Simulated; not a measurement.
With the unnamed program at the PBE+D3(BJ) level (PAW), ZrS2 in the CdI2 type structure (P-3m1) relaxes to a = 3.635 Å, c = 5.720 Å. Zr has 6 nearest neighbours from 2.56 Å (octahedral); S has 3 nearest neighbours from 2.56 Å (trigonal pyramidal). Its formation energy from the elements is -1.59 eV/atom, with no fitted shifts.

It is gapped at this level: 0.66 eV (indirect). The valence maximum lies at Γ and the conduction minimum at L (3 equivalent valleys). HSE06 on the same cell gives 1.42 eV. Gap from PBE+D3(BJ) with spin–orbit coupling: 0.65 eV. Electrons at the band edge weigh 0.29, 0.72, 2.5 mₑ (principal values). The hole mass is 0.21, 19, 19 mₑ (principal values).

The bulk modulus is 32.0 GPa. Bader charges are Zr +2.06, S -1.03 e.

Measured, for comparison: gap (eV) 1.70 [fundamental, indirect; temperature not stated; as given in Miłosz Rybak, Tomasz Woźniak, Magdalena Birowska et al., Nanomaterials (2022), arXiv:2210.12074] against 0.66 (0.65 with spin–orbit coupling); HSE06 1.42; a (Å) 3.662 [temperature not stated; as given in Torbjörn Björkman, The Journal of Chemical Physics (2014), arXiv:1406.2436] against 3.635; c (Å) 5.805 [temperature not stated; as given in Torbjörn Björkman, The Journal of Chemical Physics (2014), arXiv:1406.2436] against 5.720. The calculation is for a static lattice.

The PBE+D3(BJ) relaxation kept the symmetry of its start. No spin polarisation was allowed. The references are the lowest solids computed at this level, not always the standard phases. Scalar-relativistic: spin–orbit coupling is off unless named, which matters more the heavier the elements.

Potentials: the later of the program's two PAW sets.
